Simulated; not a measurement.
# SiS (singlet): one geometry, many settings at distance Si1–S2 = 6.716 Å

What do other methods and options give for SiS (singlet) at this geometry, and how long do they take?

Method: the settings change from run to run; program: unnamed code, Gaussian basis.

19 further runs of the same task are left out: 2 for a known fault of the program, 14 that didn't finish, 3 set aside as unsound or not needed.

## 1. What is computed

The geometry derives from a PBE0/def2-TZVP stationary point (not a proven minimum). One bond is set to the value named and the two fragments are kept rigid.

2 atoms, charge 0, spin multiplicity 1.

Atoms are counted from 1 here; the program's logs count them from 0.

No contacts short enough for the rule that draws bonds.

## 2. BCCD on UHF/cc-pVDZ

in.yaml reads:

```yaml
crystal:
  periodic: [false, false, false]
  atoms:
    - {symbol: Si, position_ang: [0.000000, 0.000000, 0.000000]}
    - {symbol: S, position_ang: [0.000000, 0.000000, 6.716000]}
basis:
  gaussian: {orbitals: cc-pVDZ}
magnetization: {spin_polarized: true, initial_magnetization: 0}
hamiltonian: {pseudopotentials: {relativity: scalar}}
correlation: {method: bccd, electrons: outside_noble_gas}
output: {forces: true}
```

The run is started by

```
$ dft run in.yaml --threads 1 --pin off --events-out ev --progress --plain --max-ram 2393MiB
```

What it wrote, cut to the lines that bear on the results:

```text
Functional definition: HF
  name "HF"
  cite "Fock, Z. Phys. 61, 126 (1930) doi:10.1007/BF01340294"
  parent pbe
[...]
377 factors; integrals over basis functions are off by at most 1.2e-4 eV
[...]
mean field -18717.37624458 eV, -687.8508898951 hartree, gradient 6.3e-6 eV, S^2 2.017755; 47 other end points of the search recorded, 0 dependent functions left out
determinant -18717.37624458 eV, -687.8508898951 hartree, with singles and doubles -18721.90993861 eV, -688.0175000777 hartree
determinant -18717.37388148 eV, -687.8508030527 hartree, with singles and doubles -18721.90790872 eV, -688.0174254803 hartree
determinant -18717.37381476 eV, -687.8508006008 hartree, with singles and doubles -18721.90784931 eV, -688.0174232972 hartree
determinant -18717.37301863 eV, -687.8507713435 hartree, with singles and doubles -18721.90714558 eV, -688.0173974357 hartree
determinant -18717.37295149 eV, -687.8507688761 hartree, with singles and doubles -18721.90708640 eV, -688.0173952609 hartree
determinant -18717.37063164 eV, -687.8506836234 hartree, with singles and doubles -18721.90499419 eV, -688.0173183734 hartree
determinant -18717.37060533 eV, -687.8506826565 hartree, with singles and doubles -18721.90492388 eV, -688.0173157898 hartree
determinant -18716.49495410 eV, -687.8185030672 hartree, with singles and doubles -18721.05880467 eV, -687.9862214822 hartree
[...]
determinant -18717.37624458 eV, -687.8508898951 hartree, with singles and doubles -18721.91014461 eV, -688.0175076479 hartree
determinant -18717.37388148 eV, -687.8508030527 hartree, with singles and doubles -18721.90806454 eV, -688.0174312069 hartree
determinant -18717.37381476 eV, -687.8508006008 hartree, with singles and doubles -18721.90801517 eV, -688.0174293926 hartree
determinant -18717.37301863 eV, -687.8507713435 hartree, with singles and doubles -18721.90731410 eV, -688.0174036284 hartree
determinant -18717.37295149 eV, -687.8507688761 hartree, with singles and doubles -18721.90723877 eV, -688.0174008602 hartree
determinant -18717.37063164 eV, -687.8506836234 hartree, with singles and doubles -18721.90520867 eV, -688.0173262554 hartree
determinant -18717.37060533 eV, -687.8506826565 hartree, with singles and doubles -18721.90513855 eV, -688.0173236786 hartree
10 core orbitals not correlated: weight in the atoms' cores, before any rotation towards them, 1.000 or more for the frozen orbitals, at most 0.000 for the correlated occupied ones
reference -18717.37624458 eV, -687.8508898951 hartree; 5, 5 occupied and 21, 21 virtual orbitals, 377 factors
second order -3.50483797 eV of doubles, -0.00000000 eV of singles
cycle   1  -4.53176841 eV  change    2.1e-3 eV  update   1.5e-3
[...]
cycle   4  -4.53071974 eV  change  -7.5e-10 eV  update  7.1e-10
[...]
Total energy: -18721.90696432 eV, -688.0173907746 hartree
Relativity: scalar
Atom 0 at     0.000000     0.000000     0.000000 Å, force     0.000000    -0.000000     0.003166 eV/Å
Atom 1 at     0.000000     0.000000     6.716000 Å, force    -0.000000     0.000000    -0.003166 eV/Å
Dipole moment:     0.000000    -0.000000     0.003995 e Å
```

Run time: 19 s. Hardware: 1 thread of Arm Neoverse V1, shared host.

From the report: ⟨S²⟩ of the determinant 2.018 (pure singlet: 0.00); correlation -4.5307 eV; largest double amplitude 0.11. The determinant is far from a pure spin state, so its energy mixes those of several spin states (harmless only where they are near-degenerate, as at dissociation).

## 3. CCSD on UHF/cc-pVDZ

Changes to in.yaml since step 2:

```diff
@@ -8,4 +8,4 @@
 magnetization: {spin_polarized: true, initial_magnetization: 0}
-hamiltonian: {pseudopotentials: {relativity: scalar}}
-correlation: {method: bccd, electrons: outside_noble_gas}
+correlation: {method: ccsd, electrons: all}
+accuracy: high
 output: {forces: true}
```

The command is unchanged.

What it wrote, cut to the lines that bear on the results:

```text
Functional definition: HF
  name "HF"
  cite "Fock, Z. Phys. 61, 126 (1930) doi:10.1007/BF01340294"
  parent pbe
[...]
602 factors; integrals over basis functions are off by at most 3.0e-9 eV
[...]
mean field -18676.45383199 eV, -686.3470189705 hartree, gradient 2.3e-8 eV, S^2 2.017863; 53 other end points of the search recorded, 0 dependent functions left out
determinant -18676.45383199 eV, -686.3470189705 hartree, with singles and doubles -18681.26981969 eV, -686.5240032541 hartree
determinant -18676.45146371 eV, -686.3469319378 hartree, with singles and doubles -18681.26775312 eV, -686.5239273089 hartree
determinant -18676.45053499 eV, -686.3468978080 hartree, with singles and doubles -18681.26693129 eV, -686.5238971072 hartree
determinant -18676.44820813 eV, -686.3468122977 hartree, with singles and doubles -18681.26486795 eV, -686.5238212810 hartree
[...]
determinant -18676.44820813 eV, -686.3468122977 hartree, with singles and doubles -18681.26488217 eV, -686.5238218037 hartree
determinant -18676.44818090 eV, -686.3468112970 hartree, with singles and doubles -18681.26481270 eV, -686.5238192506 hartree
determinant -18672.46916327 eV, -686.2005850959 hartree, with singles and doubles -18678.56350995 eV, -686.4245482055 hartree
reference -18676.45383199 eV, -686.3470189705 hartree; 15, 15 occupied and 21, 21 virtual orbitals, 602 factors
second order -3.81214107 eV of doubles, -0.00000000 eV of singles
cycle   1  -4.81599892 eV  change    8.8e-7 eV  update   1.9e-6
[...]
cycle  14  -4.81599661 eV  change   7.2e-11 eV  update   1.3e-9
[...]
Total energy: -18681.26982860 eV, -686.5240035814 hartree
Atom 0 at     0.000000     0.000000     0.000000 Å, force     0.000000    -0.000000     0.003174 eV/Å
Atom 1 at     0.000000     0.000000     6.716000 Å, force    -0.000000     0.000000    -0.003174 eV/Å
Dipole moment:     0.000000    -0.000000     0.003998 e Å
```

Wall time 53 s (1 thread of Arm Neoverse V1, shared host).

From the report: ⟨S²⟩ of the determinant 2.018 (pure singlet: 0.00); correlation -4.8160 eV; T1 0.005; largest double amplitude 0.11. The determinant is far from a pure spin state, so its energy mixes those of several spin states (harmless only where they are near-degenerate, as at dissociation).

## 4. CASSCF(10,7)/cc-pVDZ

in.yaml reads:

```yaml
crystal:
  periodic: [false, false, false]
  atoms:
    - {symbol: Si, position_ang: [0.000000, 0.000000, 0.000000]}
    - {symbol: S, position_ang: [0.000000, 0.000000, 6.716000]}
basis:
  gaussian: {orbitals: cc-pVDZ}
correlation: {active_space: {window: {electrons: 10, orbitals: 7}}}
scf: {lower_state_search: off}
output: {forces: true}
```

The command is unchanged.

What it wrote, cut to the lines that bear on the results:

```text
Functional definition: HF
  name "HF"
  cite "Fock, Z. Phys. 61, 126 (1930) doi:10.1007/BF01340294"
  parent pbe
[...]
377 factors; integrals over basis functions are off by at most 1.2e-4 eV
[...]
mean field -18672.46916339 eV, -686.2005851004 hartree, gradient 2.3e-6 eV, S^2 0.000000; 0 other end points of the search recorded, 0 dependent functions left out
reference -18672.46916339 eV, -686.2005851004 hartree; 15, 15 occupied and 21, 21 virtual orbitals, 377 factors
state -18676.24473955 eV, -686.3393349650 hartree
[...]
Total energy: -18676.24473955 eV, -686.3393349650 hartree
Atom 0 at     0.000000     0.000000     0.000000 Å, force    -0.000000     0.000000     0.001442 eV/Å
Atom 1 at     0.000000     0.000000     6.716000 Å, force     0.000000    -0.000000    -0.001442 eV/Å
Dipole moment:     0.000000    -0.000000    -0.002469 e Å
Checks for a lower state left out: stability, starts, cluster_reference, orbital_swaps, neighbouring_geometries, increment
```

It took 0.42 s on 1 thread of Arm Neoverse V1, shared host.

From the report: 441 determinants; active occupations 2.00, 2.00, 2.00, 1.01, 1.00, 1.00, 0.99.

## 5. CCSD on UHF/cc-pVTZ

in.yaml reads:

```yaml
crystal:
  periodic: [false, false, false]
  atoms:
    - {symbol: Si, position_ang: [0.000000, 0.000000, 0.000000]}
    - {symbol: S, position_ang: [0.000000, 0.000000, 6.716000]}
basis:
  gaussian: {orbitals: cc-pVTZ}
magnetization: {spin_polarized: true, initial_magnetization: 0}
correlation: {method: ccsd, electrons: outside_noble_gas}
output: {forces: true}
```

Same command.

What it wrote, cut to the lines that bear on the results:

```text
Functional definition: HF
  name "HF"
  cite "Fock, Z. Phys. 61, 126 (1930) doi:10.1007/BF01340294"
  parent pbe
[...]
395 factors; integrals over basis functions are off by at most 2.0e-4 eV
[...]
mean field -18676.96611355 eV, -686.3658449708 hartree, gradient 3.1e-6 eV, S^2 2.026293; 48 other end points of the search recorded, 0 dependent functions left out
determinant -18676.96611355 eV, -686.3658449708 hartree, with singles and doubles -18682.82717948 eV, -686.5812351709 hartree
determinant -18676.96366670 eV, -686.3657550504 hartree, with singles and doubles -18682.82726864 eV, -686.5812384474 hartree
determinant -18676.96270186 eV, -686.3657195935 hartree, with singles and doubles -18682.82616346 eV, -686.5811978326 hartree
determinant -18676.96029471 eV, -686.3656311323 hartree, with singles and doubles -18682.82427885 eV, -686.5811285748 hartree
[...]
determinant -18676.96021188 eV, -686.3656280883 hartree, with singles and doubles -18682.77683289 eV, -686.5793849676 hartree
determinant -18672.99988855 eV, -686.2200888903 hartree, with singles and doubles -18680.32792955 eV, -686.4893894300 hartree
10 core orbitals not correlated: weight in the atoms' cores, before any rotation towards them, 1.000 or more for the frozen orbitals, at most 0.000 for the correlated occupied ones
reference -18676.96611355 eV, -686.3658449708 hartree; 5, 5 occupied and 53, 53 virtual orbitals, 395 factors
second order -4.69755855 eV of doubles, -0.00000000 eV of singles
cycle   1  -5.81587479 eV  change    4.7e-7 eV  update   4.6e-6
[...]
cycle  51  -5.81587388 eV  change  -4.7e-11 eV  update   1.2e-9
[...]
Total energy: -18682.78198743 eV, -686.5795743936 hartree
Atom 0 at     0.000000     0.000000     0.000000 Å, force     0.000000     0.000000     0.003647 eV/Å
Atom 1 at     0.000000     0.000000     6.716000 Å, force    -0.000000    -0.000000    -0.003647 eV/Å
Dipole moment:     0.000000     0.000000     0.005775 e Å
```

Run time: 69 s. Hardware: 1 thread of Arm Neoverse V1, shared host; peak memory 0.28 GiB.

From the report: ⟨S²⟩ of the determinant 2.026 (pure singlet: 0.00); correlation -5.8159 eV; T1 0.011; largest double amplitude 0.10. The determinant is far from a pure spin state, so its energy mixes those of several spin states (harmless only where they are near-degenerate, as at dissociation).

## 6. All runs side by side

```
                               level         correlated  functions  energy (eV)    time
BCCD on UHF/cc-pVDZ (relativity set)  outside noble gas         36  -18721.9070    19 s
                 CCSD on UHF/cc-pVDZ                all         36  -18681.2698    53 s
                CASSCF(10,7)/cc-pVDZ                            36  -18676.2447  0.42 s
                 CCSD on UHF/cc-pVTZ  outside noble gas         68  -18682.7820    69 s
```

## 7. What came out

```
quantity                         value
    runs                             4
quickest  CASSCF(10,7)/cc-pVDZ, 0.42 s
 slowest     CCSD on UHF/cc-pVTZ, 69 s
```

**Reading.** Total energies in different bases, with other cores or another treatment of relativity can't be set against each other. CCSD on UHF/cc-pVTZ took 163 times as long as CASSCF(10,7)/cc-pVDZ; the jobs differ in more than the method.
